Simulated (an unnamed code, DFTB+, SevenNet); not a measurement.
# Volume per atom of hcp Hf: levels of theory against measurement

Reference value: 22.30 Å³/atom (measured, copied from a table, unchecked, extrapolated to 0 K and zero-point effects removed; as tabulated in Lejaeghere et al. (2013), arXiv:1204.2733).

| level (code) | value (Å³/atom) | error (%) |
|---|---|---|
| GFN1-xTB (DFTB+) | 38.36 | +72 |
| SevenNet-0 (SevenNet) | 22.49 | +0.9 |
| PBE (unnamed code) | 22.53 | +1.0 |
| PBE-D4 (unnamed code) | 22.23 | -0.3 |
| HSE06 (unnamed code) | 22.76 | +2.1 |

Nearest are PBE-D4 and the levels too close to it to rank against it with a margin of 1.0 % (twice that across the reference) picked here for doubts on the reference and the settings: PBE-D4 (-0.3 %), SevenNet-0 (+0.9 %), PBE (+1.0 %), HSE06 (+2.1 %). GFN1-xTB (+72 %) lies farthest from it. Within 4 %: SevenNet-0, PBE, PBE-D4, HSE06. The least costly first-principles kind among them: DFT without exact exchange (PBE, PBE-D4).

Density-functional levels without +SOC have no spin–orbit coupling. GFN1-xTB: the cell moved over 20 % in volume from its start. GFN1-xTB: the method was fitted mainly to molecules. HSE06: hybrids on metals are sensitive to the k mesh and can open a false gap. Cutoffs and k meshes differ between the levels. The unnamed code's density-functional and Hartree–Fock values are scalar-relativistic unless marked +SOC, with PAW data made under PBE.

Machine-learned potentials (SevenNet-0) are trained on DFT data, which may include these solids.

Differences are worked out from the printed values.

The unnamed code is a program for electronic structure.
